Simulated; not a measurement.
# Si₂HO (doublet): one geometry, many settings at a displaced geometry (v2)

What do other methods and options give for Si₂HO (doublet) at this geometry, and how long do they take?

The runs use an electronic-structure code, Gaussian basis; the settings change from run to run.

22 further runs of the same task are left out: 7 that didn't finish, 15 set aside as unsound or not needed.

## 1. The system

The geometry is a PBE0/def2-TZVP stationary point (not a proven minimum) with its atoms shifted at random (size 0.100 Å).

4 atoms, charge 0, spin multiplicity 2.

Atoms are counted from 1 here; the program's logs count them from 0.

Bond lengths: Si1–O2 1.615 Å, O2–Si3 1.685 Å, Si3–H4 1.481 Å. Angles: Si1–O2–Si3 168.8°, O2–Si3–H4 93.9°.

Coordinates:

```tsv
atom	x (Å)	y (Å)	z (Å)
Si1	0.0700	0.0277	1.6586
O2	-0.0949	0.0637	0.0527
Si3	-0.0183	-0.1123	-1.6214
H4	0.0648	1.3450	-1.8731
```

## 2. BCCD(T) on UHF/cc-pVDZ

in.yaml

```yaml
crystal:
  periodic: [false, false, false]
  atoms:
    - {symbol: Si, position_ang: [0.069990, 0.027709, 1.658637]}
    - {symbol: O, position_ang: [-0.094885, 0.063716, 0.052720]}
    - {symbol: Si, position_ang: [-0.018264, -0.112274, -1.621447]}
    - {symbol: H, position_ang: [0.064844, 1.344970, -1.873124]}
basis:
  gaussian: {orbitals: cc-pVDZ}
magnetization: {spin_polarized: true, initial_magnetization: 1}
correlation: {method: bccd_t, electrons: outside_noble_gas, diis_vectors: 2}
```

Started as:

```console
$ dft run in.yaml --threads 1 --pin off --events-out ev --progress --plain --max-ram 2393MiB
```

What it wrote:

```text
Functional definition: HF
  name "HF"
  cite "Fock, Z. Phys. 61, 126 (1930) doi:10.1007/BF01340294"
  parent pbe
  exchange = exact_x
  correlation = 0
539 factors; integrals over basis functions are off by at most 1.3e-3 eV
mean field evaluation 1: about -17771.9295 eV, gradient 2.4e1 eV
mean field evaluation 2: about -17771.9355 eV, gradient 2.4e1 eV
mean field evaluation 4: about -17775.5565 eV, gradient 3.1e0 eV
mean field evaluation 8: about -17776.4669 eV, gradient 1.0e0 eV
mean field evaluation 16: about -17776.5074 eV, gradient 2.5e-2 eV
mean field evaluation 32: about -17773.0177 eV, gradient 2.5e1 eV
mean field evaluation 64: about -17776.5176 eV, gradient 2.1e-6 eV
mean field evaluation 96: about -17776.4754 eV, gradient 6.4e-1 eV
mean field evaluation 128: about -17776.4855 eV, gradient 7.3e-1 eV
mean field evaluation 160: about -17774.5086 eV, gradient 1.6e0 eV
mean field evaluation 192: about -17775.2324 eV, gradient 5.3e-2 eV
mean field evaluation 224: about -17775.2542 eV, gradient 1.2e-1 eV
mean field evaluation 256: about -17774.2953 eV, gradient 7.2e-2 eV
mean field evaluation 288: about -17774.3511 eV, gradient 1.6e-1 eV
mean field evaluation 320: about -17774.5538 eV, gradient 4.7e-1 eV
mean field evaluation 352: about -17774.3512 eV, gradient 2.1e0 eV
mean field evaluation 384: about -17774.5353 eV, gradient 6.9e-1 eV
mean field evaluation 416: about -17776.3842 eV, gradient 9.1e-4 eV
mean field -17776.52314081 eV, -653.2751760647 hartree, gradient 4.0e-6 eV, S^2 0.923751; 17 other end points of the search recorded, 0 dependent functions left out
determinant -17776.52314081 eV, -653.2751760647 hartree, with singles and doubles -17786.19304621 eV, -653.6305385335 hartree
determinant -17776.51759743 eV, -653.2749723490 hartree, with singles and doubles -17786.19403669 eV, -653.6305749329 hartree
determinant -17776.38418174 eV, -653.2700694129 hartree, with singles and doubles -17785.91340703 eV, -653.6202619833 hartree
determinant -17775.29423869 eV, -653.2300147447 hartree, with singles and doubles -17784.59251813 eV, -653.5717202115 hartree
determinant -17774.92882559 eV, -653.2165860609 hartree, with singles and doubles -17785.13863151 eV, -653.5917895082 hartree
determinant -17774.35395470 eV, -653.1954599455 hartree, with singles and doubles -17783.76015160 eV, -653.5411313058 hartree
determinant -17774.29135376 eV, -653.1931594031 hartree, with singles and doubles -17783.65269877 eV, -653.5371824870 hartree
determinant -17776.52314081 eV, -653.2751760647 hartree, with singles and doubles -17786.20974849 eV, -653.6311523310 hartree
determinant -17776.51759743 eV, -653.2749723490 hartree, with singles and doubles -17786.21021377 eV, -653.6311694296 hartree
determinant -17776.38418174 eV, -653.2700694129 hartree, with singles and doubles -17785.94263730 eV, -653.6213361757 hartree
11 core orbitals not correlated: weight in the atoms' cores, before any rotation towards them, 1.000 or more for the frozen orbitals, at most 0.000 for the correlated occupied ones
reference -17776.52314081 eV, -653.2751760647 hartree; 8, 7 occupied and 36, 37 virtual orbitals, 539 factors
second order -8.63658844 eV of doubles, -0.00000000 eV of singles
cycle   1  -9.66609720 eV  change    2.1e-2 eV  update   2.6e-2
cycle   2  -9.67172849 eV  change   -5.6e-3 eV  update   1.1e-2
cycle   3  -9.65644067 eV  change    1.5e-2 eV  update   7.2e-3
cycle   4  -9.65120728 eV  change    5.2e-3 eV  update   4.7e-3
cycle   5  -9.65390979 eV  change   -2.7e-3 eV  update   3.4e-3
cycle   6  -9.65280258 eV  change    1.1e-3 eV  update   2.6e-3
cycle   7  -9.65387648 eV  change   -1.1e-3 eV  update   1.9e-3
cycle   8  -9.65390771 eV  change   -3.1e-5 eV  update   1.6e-3
cycle   9  -9.65428809 eV  change   -3.8e-4 eV  update   1.4e-3
cycle  10  -9.65426226 eV  change    2.6e-5 eV  update   1.3e-3
cycle  11  -9.65456819 eV  change   -3.1e-4 eV  update   1.2e-3
cycle  12  -9.65461629 eV  change   -4.8e-5 eV  update   1.1e-3
cycle  13  -9.65502534 eV  change   -4.1e-4 eV  update   9.9e-4
cycle  14  -9.65496626 eV  change    5.9e-5 eV  update   8.0e-4
cycle  15  -9.65504524 eV  change   -7.9e-5 eV  update   6.4e-4
cycle  16  -9.65480349 eV  change    2.4e-4 eV  update   5.2e-4
cycle  17  -9.65473659 eV  change    6.7e-5 eV  update   4.2e-4
cycle  18  -9.65461756 eV  change    1.2e-4 eV  update   3.5e-4
cycle  19  -9.65466856 eV  change   -5.1e-5 eV  update   3.0e-4
cycle  20  -9.65465503 eV  change    1.4e-5 eV  update   2.7e-4
cycle  21  -9.65470476 eV  change   -5.0e-5 eV  update   2.6e-4
cycle  22  -9.65469871 eV  change    6.1e-6 eV  update   2.4e-4
cycle  23  -9.65474720 eV  change   -4.8e-5 eV  update   2.3e-4
cycle  24  -9.65475135 eV  change   -4.2e-6 eV  update   2.2e-4
cycle  25  -9.65479245 eV  change   -4.1e-5 eV  update   2.1e-4
cycle  26  -9.65479148 eV  change    9.7e-7 eV  update   2.0e-4
cycle  27  -9.65484367 eV  change   -5.2e-5 eV  update   1.9e-4
cycle  28  -9.65484672 eV  change   -3.1e-6 eV  update   1.7e-4
cycle  29  -9.65488067 eV  change   -3.4e-5 eV  update   1.5e-4
cycle  30  -9.65485871 eV  change    2.2e-5 eV  update   1.2e-4
cycle  31  -9.65488435 eV  change   -2.6e-5 eV  update   1.0e-4
cycle  32  -9.65486104 eV  change    2.3e-5 eV  update   8.2e-5
cycle  33  -9.65486060 eV  change    4.4e-7 eV  update   7.1e-5
cycle  34  -9.65484162 eV  change    1.9e-5 eV  update   6.3e-5
cycle  35  -9.65484524 eV  change   -3.6e-6 eV  update   5.7e-5
cycle  36  -9.65483552 eV  change    9.7e-6 eV  update   5.3e-5
cycle  37  -9.65483473 eV  change    7.9e-7 eV  update   5.1e-5
cycle  38  -9.65482596 eV  change    8.8e-6 eV  update   4.9e-5
cycle  39  -9.65482676 eV  change   -8.0e-7 eV  update   4.7e-5
cycle  40  -9.65481734 eV  change    9.4e-6 eV  update   4.5e-5
cycle  41  -9.65481650 eV  change    8.4e-7 eV  update   4.3e-5
cycle  42  -9.65480863 eV  change    7.9e-6 eV  update   4.0e-5
cycle  43  -9.65481087 eV  change   -2.2e-6 eV  update   3.6e-5
cycle  44  -9.65480150 eV  change    9.4e-6 eV  update   3.1e-5
cycle  45  -9.65480473 eV  change   -3.2e-6 eV  update   2.5e-5
cycle  46  -9.65480221 eV  change    2.5e-6 eV  update   2.1e-5
cycle  47  -9.65480750 eV  change   -5.3e-6 eV  update   1.8e-5
cycle  48  -9.65480609 eV  change    1.4e-6 eV  update   1.5e-5
cycle  49  -9.65480912 eV  change   -3.0e-6 eV  update   1.3e-5
cycle  50  -9.65480922 eV  change   -9.9e-8 eV  update   1.2e-5
cycle  51  -9.65481184 eV  change   -2.6e-6 eV  update   1.2e-5
cycle  52  -9.65481165 eV  change    1.9e-7 eV  update   1.1e-5
perturbative correction -0.34873088 eV, -0.0128156234 hartree
Total energy: -17786.52668334 eV, -653.6427994720 hartree
```

It took 28 s on 1 thread of Arm Neoverse V1, shared host.

From the report: ⟨S²⟩ of the determinant 0.924 (pure doublet: 0.75); correlation -10.0035 eV; largest double amplitude 0.09.

## 3. CCSDT(Q)/STO-3G

Edit in.yaml of step 2 so:

```diff
@@ -8,4 +8,6 @@
 basis:
-  gaussian: {orbitals: cc-pVDZ}
+  gaussian: {orbitals: STO-3G}
 magnetization: {spin_polarized: true, initial_magnetization: 1}
-correlation: {method: bccd_t, electrons: outside_noble_gas, diis_vectors: 2}
+hamiltonian: {xc: {name: PBE0}}
+correlation: {method: ccsdt_q, electrons: outside_noble_gas}
+output: {forces: true}
```

Same command.

What it wrote:

```text
Functional definition: PBE0
  name "PBE0"
  cite "Adamo & Barone, J. Chem. Phys. 110, 6158 (1999) doi:10.1063/1.478522"
  cite "Perdew, Burke & Ernzerhof, Phys. Rev. Lett. 77, 3865 (1996) doi:10.1103/PhysRevLett.77.3865"
  parent pbe
  parameter a = 0.25
  parameter kappa = 0.804
  parameter beta = 0.06672455060314922
  exchange = (1 - a)*pbe_x(kappa = kappa, mu = beta*pi^2/3) + a*exact_x
  correlation = pbe_c(beta = beta)
423 factors; integrals over basis functions are off by at most 3.2e-8 eV
mean field evaluation 1: about -17593.5528 eV, gradient 1.6e1 eV
mean field evaluation 2: about -17593.5551 eV, gradient 1.6e1 eV
mean field evaluation 4: about -17595.6170 eV, gradient 5.9e0 eV
mean field evaluation 8: about -17595.9866 eV, gradient 6.3e-2 eV
mean field evaluation 16: about -17595.9860 eV, gradient 2.1e-4 eV
mean field evaluation 32: about -17574.9221 eV, gradient 2.9e1 eV
mean field -17595.98600877 eV, -646.6405588348 hartree, gradient 2.9e-6 eV, S^2 0.765619; 3 other end points of the search recorded, 0 dependent functions left out
11 core orbitals not correlated: weight in the atoms' cores, before any rotation towards them, 0.999 or more for the frozen orbitals, at most 0.000 for the correlated occupied ones
reference -17565.32720282 eV, -645.5138684971 hartree; 8, 7 occupied and 5, 6 virtual orbitals, 423 factors
second order -3.96722217 eV of doubles, -0.39871457 eV of singles
cycle   1  -3.66971926 eV  change    4.3e-1 eV  update   1.7e-1
cycle   2  -4.29357629 eV  change   -6.2e-1 eV  update   1.2e-1
cycle   3  -4.55877178 eV  change   -2.7e-1 eV  update   3.0e-2
cycle   4  -4.57531788 eV  change   -1.7e-2 eV  update   1.6e-2
cycle   5  -4.57752961 eV  change   -2.2e-3 eV  update   1.1e-2
cycle   6  -4.59267217 eV  change   -1.5e-2 eV  update   5.8e-3
cycle   7  -4.60157093 eV  change   -8.9e-3 eV  update   3.5e-3
cycle   8  -4.59651614 eV  change    5.1e-3 eV  update   1.9e-3
cycle   9  -4.59775748 eV  change   -1.2e-3 eV  update   1.0e-3
cycle  10  -4.59870224 eV  change   -9.4e-4 eV  update   5.2e-4
cycle  11  -4.59856924 eV  change    1.3e-4 eV  update   2.9e-4
cycle  12  -4.59867487 eV  change   -1.1e-4 eV  update   1.5e-4
cycle  13  -4.59869277 eV  change   -1.8e-5 eV  update   8.0e-5
cycle  14  -4.59869971 eV  change   -6.9e-6 eV  update   5.3e-5
cycle  15  -4.59875364 eV  change   -5.4e-5 eV  update   2.9e-5
cycle  16  -4.59875414 eV  change   -5.0e-7 eV  update   1.6e-5
cycle  17  -4.59873822 eV  change    1.6e-5 eV  update   1.0e-5
cycle  18  -4.59873565 eV  change    2.6e-6 eV  update   7.4e-6
cycle  19  -4.59872635 eV  change    9.3e-6 eV  update   4.6e-6
cycle  20  -4.59872626 eV  change    9.6e-8 eV  update   2.8e-6
cycle  21  -4.59872851 eV  change   -2.3e-6 eV  update   1.9e-6
cycle  22  -4.59872839 eV  change    1.2e-7 eV  update   1.5e-6
cycle  23  -4.59872838 eV  change    1.0e-8 eV  update   1.0e-6
cycle  24  -4.59872882 eV  change   -4.4e-7 eV  update   6.6e-7
cycle  25  -4.59872859 eV  change    2.3e-7 eV  update   5.3e-7
cycle  26  -4.59872851 eV  change    8.5e-8 eV  update   3.8e-7
cycle  27  -4.59872870 eV  change   -1.9e-7 eV  update   2.3e-7
perturbative correction 0.00871954 eV, 0.0003204371 hartree
WARN: these amplitudes may be one of several solutions (largest doubles amplitude 0.09, level shift 1.11 eV)
the calculation of the forces begins
Total energy: -17569.91721198 eV, -645.6825482225 hartree
Atom 0 at     0.069990     0.027709     1.658637 Å, force    -0.196549    -0.011496    -0.769682 eV/Å
Atom 1 at    -0.094885     0.063716     0.052720 Å, force     0.321309     0.221055     0.644248 eV/Å
Atom 2 at    -0.018264    -0.112274    -1.621447 Å, force    -0.122779    -0.740178    -0.007139 eV/Å
Atom 3 at     0.064844     1.344970    -1.873124 Å, force    -0.001981     0.530619     0.132573 eV/Å
Dipole moment:     0.008612    -0.026908     0.367138 e Å
```

Wall time 26 s (1 thread of Arm Neoverse V1, shared host); peak memory 0.63 GiB.

From the report: ⟨S²⟩ of the determinant 0.766 (pure doublet: 0.75); correlation -4.5900 eV; T1 0.009; largest double amplitude 0.09. The orbitals are Kohn-Sham ones, so correlation energy and T1 don't compare with those on Hartree-Fock orbitals. The report flags that the cluster equations may have other roots.

(Part 1 of 2 ends here.)
